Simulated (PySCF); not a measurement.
# [NH4]+ (ammonium): B2PLYP/def2-TZVPP

What is the vertical singlet–triplet gap of [NH4]+ (ammonium) at B2PLYP/def2-TZVPP? Input form: a Python script.

Program for the calculation: PySCF 2.14.0.

5 further runs of the same task are left out: 1 that didn't finish, 4 set aside as unsound or not needed. Runs told in other sessions of the task aren't counted.

**What is known from experiment.**

The rotational data for the gas-phase ion belong to the deuterated isotopologue $\mathrm{NH_3D^+}$, a prolate symmetric top. Its ground-state constant is $B_0 = 131412.1315 \pm 0.013$ MHz ($1\sigma$), from millimetre-wave action spectroscopy of ions in a 4 K trap, fitted together with earlier ro-vibrational data [2]. The $J_K = 1_0$–$0_0$ frequency, equal to $2B_0 - 4D_J$, is $262817 \pm 6$ MHz ($3\sigma$), derived from infrared laser spectra, in a discharge, of the isotopologue's $\nu_4$ band, which is an N–H stretch and not the bend that carries this label in $\mathrm{NH_4^+}$ [1]. Zero-point motion places $B_0$ slightly below the equilibrium constant.

The vibrational values come from infrared spectra of ions in ices. The $\nu_4$ bend lies near 1450 cm$^{-1}$ in unphotolysed HNCO/NH$_3$ ice warmed to 120 K [4], near 1475 cm$^{-1}$ in photolysed H$_2$O/CO$_2$/NH$_3$/O$_2$ ices at 160 K [4], and near 1490 cm$^{-1}$ in ion-irradiated H$_2$O:NH$_3$:CO ice at 13 K [3]. Differences in matrix, counterion and temperature may explain the spread. A broad feature at 3000 cm$^{-1}$ in the HNCO/NH$_3$ ice is assigned to $\nu_1$, following earlier literature, and blends with overtones and combinations [4]. That stretch is infrared-inactive in the free tetrahedral ion, so the feature is a doubtful measure of its frequency.

Sources

[1] "Improved determination of the 1(0)-0(0) rotational frequency of NH3D+ from the high resolution spectrum of the v4 infrared band" (2013, arXiv:1306.3792)
[2] "Laboratory rotational ground state transitions of NH$_3$D$^+$ and CF$^+$" (2016, arXiv:1607.02369)
[3] "Radiolysis of ammonia-containing ices by energetic, heavy and highly charged ions inside dense astrophysical environments" (2009, arXiv:0910.3595)
[4] "Origin of the 6.85 micron band near young stellar objects: The ammonium ion (NH4+) revisited" (2002, arXiv:astro-ph/0212230)

This is context; the session makes no direct comparison.

### Step 1. The structure to begin with

[NH4]+: 5 atoms, total charge +1, spin state singlet. SMILES: `[NH4+]`. The shape is that of a GFN2-xTB optimisation.

Bond lengths: N1–H2 1.030 Å, N1–H3 1.029 Å, N1–H4 1.030 Å, N1–H5 1.030 Å. Angles: H2–N1–H3 109.5°, H2–N1–H4 109.4°, H2–N1–H5 109.5°, H3–N1–H4 109.5°, H3–N1–H5 109.4°, H4–N1–H5 109.5°.

### Step 2. A single-point energy at B2PLYP/def2-TZVPP

Contents of run.py:

```python
from pyscf import gto, dft, mp

mol = gto.M(
    atom=[
    ('N', (0.000080, 0.000050, -0.000010)),
    ('H', (0.455870, -0.450720, 0.805650)),
    ('H', (-0.977900, 0.217540, 0.236550)),
    ('H', (0.024080, -0.637350, -0.808220)),
    ('H', (0.497880, 0.870480, -0.233970)),
],
    basis='def2-tzvpp',
    charge=1,
    verbose=4,
    max_memory=1860,
)

mf = dft.RKS(mol)
mf.xc = '0.53*HF + 0.47*B88, 0.73*LYP'
mf.grids.level = 5
mf.conv_tol = 1e-10
mf.kernel()
if not mf.converged:
    mf = mf.newton().run(mf.mo_coeff, mf.mo_occ)

pt = mp.MP2(mf, frozen=1).run()
e_tot = mf.e_tot + 0.27 * pt.e_corr
print('PT2 part  %.8f' % (0.27 * pt.e_corr))
print(f'total energy: {e_tot:.8f} hartree')
```

Started as:

```
$ OMP_NUM_THREADS=1 python run.py
```

What it wrote:

```text
PySCF version 2.14.0

[INPUT] num. atoms = 5
[INPUT] num. electrons = 10
[INPUT] charge = 1
[INPUT] spin (= nelec alpha-beta = 2S) = 0
[INPUT] symmetry False subgroup None
[INPUT] Mole.unit = angstrom
[INPUT] Symbol           X                Y                Z      unit          X                Y                Z       unit  Magmom
[INPUT]  1 N      0.000080000000   0.000050000000  -0.000010000000 AA    0.000151178090   0.000094486306  -0.000018897261 Bohr   0.0
[INPUT]  2 H      0.455870000000  -0.450720000000   0.805650000000 AA    0.861469448405  -0.851737358864   1.522457852256 Bohr   0.0
[INPUT]  3 H     -0.977900000000   0.217540000000   0.236550000000 AA   -1.847963177212   0.411091021138   0.447014714766 Bohr   0.0
[INPUT]  4 H      0.024080000000  -0.637350000000  -0.808220000000 AA    0.045504605080  -1.204416945492  -1.527314448396 Bohr   0.0
[INPUT]  5 H      0.497880000000   0.870480000000  -0.233970000000 AA    0.940856842898   1.644968796911  -0.442139221364 Bohr   0.0

nuclear repulsion = 16.2800316866987
number of shells = 35
number of NR pGTOs = 110
number of NR cGTOs = 87
basis = def2-tzvpp
ecp = {}

******** <class 'pyscf.dft.rks.RKS'> ********
method = RKS
initial guess = minao
damping factor = 0
level_shift factor = 0
DIIS = <class 'pyscf.scf.diis.CDIIS'>
diis_start_cycle = 1
diis_space = 8
diis_damp = 0
SCF conv_tol = 1e-10
SCF conv_tol_grad = None
SCF max_cycles = 50
direct_scf = True
direct_scf_tol = 1e-13
XC library pyscf.dft.libxc version 7.0.0
    S. Lehtola, C. Steigemann, M. J.T. Oliveira, and M. A.L. Marques.,  SoftwareX 7, 1–5 (2018)
XC functionals = 0.53*HF + 0.47*B88, 0.73*LYP
    A. D. Becke.,  Phys. Rev. A 38, 3098 (1988)
    C. Lee, W. Yang, and R. G. Parr.,  Phys. Rev. B 37, 785 (1988)
    B. Miehlich, A. Savin, H. Stoll, and H. Preuss.,  Chem. Phys. Lett. 157, 200 (1989)
radial grids:
    Treutler-Ahlrichs [JCP 102, 346 (1995); DOI:10.1063/1.469408] (M4) radial grids

becke partition: Becke, JCP 88, 2547 (1988); DOI:10.1063/1.454033
pruning grids: <function nwchem_prune>
grids dens level: 5
symmetrized grids: False
atomic radii adjust function: <function treutler_atomic_radii_adjust>
small_rho_cutoff = 0
Set gradient conv threshold to 1e-05
Initial guess from minao.
tot grids = 136280
init E= -57.0209391638939
  HOMO = -0.559298625262384  LUMO = 0.0109245821701123  gap/eV = 15.51656
cycle= 1 E= -56.7881157186098  delta_E= 0.233  |g|= 0.198  |ddm|= 1.24
  HOMO = -0.936125425357627  LUMO = -0.200140231413094  gap/eV = 20.02718
cycle= 2 E= -56.7983880717703  delta_E= -0.0103  |g|= 0.13  |ddm|= 0.195
  HOMO = -0.894885832936701  LUMO = -0.187780947402004  gap/eV = 19.24130
cycle= 3 E= -56.8013913436427  delta_E= -0.003  |g|= 0.0296  |ddm|= 0.0664
  HOMO = -0.894925711792825  LUMO = -0.18626104269746  gap/eV = 19.28375
cycle= 4 E= -56.8015532190762  delta_E= -0.000162  |g|= 0.00202  |ddm|= 0.0143
  HOMO = -0.895344884120848  LUMO = -0.186305840917335  gap/eV = 19.29394
cycle= 5 E= -56.8015541255521  delta_E= -9.06e-07  |g|= 0.000103  |ddm|= 0.00133
  HOMO = -0.895345297872367  LUMO = -0.18630542441511  gap/eV = 19.29396
cycle= 6 E= -56.8015541306716  delta_E= -5.12e-09  |g|= 1.38e-05  |ddm|= 0.000147
  HOMO = -0.89534819428369  LUMO = -0.186306942170972  gap/eV = 19.29400
cycle= 7 E= -56.8015541307275  delta_E= -5.59e-11  |g|= 5.6e-07  |ddm|= 2.27e-05
  HOMO = -0.895348338602571  LUMO = -0.186307020244065  gap/eV = 19.29400
Extra cycle  E= -56.8015541307275  delta_E= 1.42e-14  |g|= 2.9e-07  |ddm|= 9.34e-07
converged SCF energy = -56.8015541307275

******** <class 'pyscf.mp.mp2.RMP2'> ********
nocc = 4, nmo = 86
frozen orbitals 1
E(RMP2) = -57.0725972270696  E_corr = -0.271043096342136
E(SCS-RMP2) = -57.0774146168272  E_corr = -0.275860486099666
E_corr(same-spin) = -0.0569898802048817
E_corr(oppo-spin) = -0.214053216137254
PT2 part  -0.07318164
total energy: -56.87473577 hartree
```

Run time: 5.4 s. Hardware: 1 thread of Arm Neoverse V2, shared host; peak memory 0.4 GiB.

### Step 3. The triplet at the same level

Contents of input.py:

```python
from pyscf import gto, dft, mp

mol = gto.Mole()
mol.atom = '''
N        0.000080       0.000050      -0.000010
H        0.455870      -0.450720       0.805650
H       -0.977900       0.217540       0.236550
H        0.024080      -0.637350      -0.808220
H        0.497880       0.870480      -0.233970
'''
mol.basis = 'def2-tzvpp'
mol.spin = 2
mol.charge = 1
mol.verbose = 3
mol.max_memory = 1860
mol.build()

mf = dft.UKS(mol)
mf.xc = '0.53*HF + 0.47*B88, 0.73*LYP'
mf.grids.level = 5
mf.conv_tol = 1e-10
mf.kernel()
if not mf.converged:
    mf = mf.newton().run(mf.mo_coeff, mf.mo_occ)

pt = mp.MP2(mf, frozen=1).run()
energy = mf.e_tot + 0.27 * pt.e_corr
print('PT2 part  %.8f' % (0.27 * pt.e_corr))
print('Final energy', energy)
```

Started as:

```
$ OMP_NUM_THREADS=1 python input.py
```

What it wrote:

```text
WARN: HOMO 0.0109245821701123 >= LUMO -0.559298625262384

WARN: HOMO -0.419746610081511 >= LUMO -0.876445712237079

WARN: HOMO -0.384383087685762 >= LUMO -0.74153483487531

WARN: HOMO -0.379267733561207 >= LUMO -0.717218185806288

WARN: HOMO -0.379493694011629 >= LUMO -0.715846360840153

WARN: HOMO -0.379567631559894 >= LUMO -0.715234072536369

WARN: HOMO -0.379595442076727 >= LUMO -0.715094326046398

WARN: HOMO -0.379541122584222 >= LUMO -0.715338376121089

WARN: HOMO -0.379466849609663 >= LUMO -0.713377076886069

WARN: HOMO -0.379377297929018 >= LUMO -0.714090304676347

WARN: HOMO -0.379568581440736 >= LUMO -0.708606328879853

WARN: HOMO -0.379603636467635 >= LUMO -0.708048544436316

WARN: HOMO -0.378675283561883 >= LUMO -0.716183617544466

WARN: HOMO -0.378509851415146 >= LUMO -0.719500419336704

WARN: HOMO -0.378708494953386 >= LUMO -0.717792865714578

WARN: HOMO -0.378681070859983 >= LUMO -0.717944295651556

WARN: HOMO -0.378683951858761 >= LUMO -0.717932873348055

WARN: HOMO -0.378681462301273 >= LUMO -0.717960196549996

WARN: HOMO -0.37869376579264 >= LUMO -0.717833796052915

WARN: HOMO -0.378692803655177 >= LUMO -0.717832998114652

WARN: HOMO -0.378691733917229 >= LUMO -0.717826700980453

WARN: HOMO -0.378693018933653 >= LUMO -0.71783176870418

WARN: HOMO -0.378691489329704 >= LUMO -0.717830622364936

WARN: HOMO -0.378692344087604 >= LUMO -0.717830281602076

WARN: HOMO -0.378692452197306 >= LUMO -0.717832794330612

WARN: HOMO -0.378692321269625 >= LUMO -0.71783209452871

WARN: HOMO -0.378692408486764 >= LUMO -0.717832423871535

converged SCF energy = -56.2728104687644  <S^2> = 2.004573  2S+1 = 3.0030471
E(UMP2) = -56.524963280837  E_corr = -0.252152812072558
E(SCS-UMP2) = -56.5249603096916  E_corr = -0.252149840927161
PT2 part  -0.06808126
Final energy -56.340891728024026
```

Wall time 25 s (1 thread of Arm Neoverse V2, shared host); peak memory 0.42 GiB.

### Step 4. Results

Level: B2PLYP/def2-TZVPP, 1 core orbital frozen.

```
                                                         quantity         value
                                            singlet: total energy  -56.87474 Eh
                       singlet: HOMO energy (SCF part's orbitals)     -24.36 eV
                       singlet: LUMO energy (SCF part's orbitals)      -5.07 eV
                     singlet: HOMO–LUMO gap (SCF part's orbitals)      19.29 eV
                                            triplet: total energy  -56.34089 Eh
triplet: HOMO energy (SCF part's orbitals) (highest over α and β)     -10.30 eV
                                                    triplet: ⟨S²⟩         2.005
                 vertical energy of the triplet above the singlet     14.527 eV
```

In words: At this shape the triplet lies 14.53 eV (1402 kJ/mol) above the singlet.
